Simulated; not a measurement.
## AuI, first-principles data

AuI:
```
CELL_PARAMETERS angstrom
      4.31259     0.00000     0.00000
      0.00000     4.31259     0.00000
      0.00000     0.00000    14.12477
ATOMIC_POSITIONS crystal
  Au 0.75000 0.25000 0.75000
  Au 0.25000 0.25000 0.25000
  Au 0.25000 0.75000 0.75000
  Au 0.75000 0.75000 0.25000
  I  0.00000 0.50000 0.59867
  I  0.00000 0.50000 0.09867
  I  0.50000 0.00000 0.40133
  I  0.50000 0.00000 0.90133
```

Space group P4_2/ncm (No. 138); conventional cell a = 4.3126 Å, b = 4.3126 Å, c = 14.1248 Å, α = 90.00°, β = 90.00°, γ = 90.00°.

Method: r²SCAN+D4 (plane waves, PAW). Geometry: relaxed at this level of theory. Other levels are named where they apply.

Cell and energy:

- Volume per atom: 32.84 Å³
- Density: 8.19 g/cm³
- Formation energy from the elements (no fitted shifts): -0.050 eV/atom

Electronic structure:

Band gap: 1.76 eV (indirect)
Valence-band maximum: at Γ
Conduction-band minimum: on the Γ–X line, 93 % of the way from Γ (4 equivalent valleys)
Smallest direct gap on the standard path: 2.14 eV
Electron effective mass: 0.42, 0.45, 0.74 mₑ (principal values)
Electron effective mass with spin–orbit coupling: 0.43, 0.44, 0.96 mₑ (principal values)
Hole effective mass, band 1 of 2 at the edge: 0.65 along x, 1.9 along z (mₑ)
Hole effective mass, band 2 of 2 at the edge: 0.27 along x, 1.9 along z (mₑ)
Hole effective mass with spin–orbit coupling: 0.36, 0.36, 1.1 mₑ (principal values)
HSE06 gap on the r²SCAN+D4 cell: 2.37 eV
Gap with spin–orbit coupling: 1.57 eV

Mechanics:

- Bulk modulus (Birch–Murnaghan fit): 14.4 GPa
- Pressure derivative B′: 9.5

Charges:

- Bader charges = Au +0.05, I -0.05 e

Measured values beside these (the calculation is for a static lattice, so differences also hold thermal and zero-point effects unless the basis says static lattice):

| quantity | measured | r²SCAN+D4 | basis and source |
|---|---|---|---|
| ΔH_f (eV/atom) | 0.01 | -0.05 | room temperature; 298 K; as given in Amanda Wang, Ryan Kingsbury, Matthew McDermott et al., Scientific Reports (2021), doi:10.1038/s41598-021-94550-5 |

The workflow started from a Materials Project entry (that database holds measured and hypothetical structures alike); the Crystallography Open Database files this formula in space group No. 138, but the cells were not matched. Whether it is the stable phase at ambient conditions was not checked. Symmetry was held in the r²SCAN+D4 relaxation; its stability against distortions is not shown here. The references are the lowest solids computed at this level, not always the standard phases. Spin–orbit coupling is left out wherever it is not named.

Potentials: the later of the program's two PAW sets.
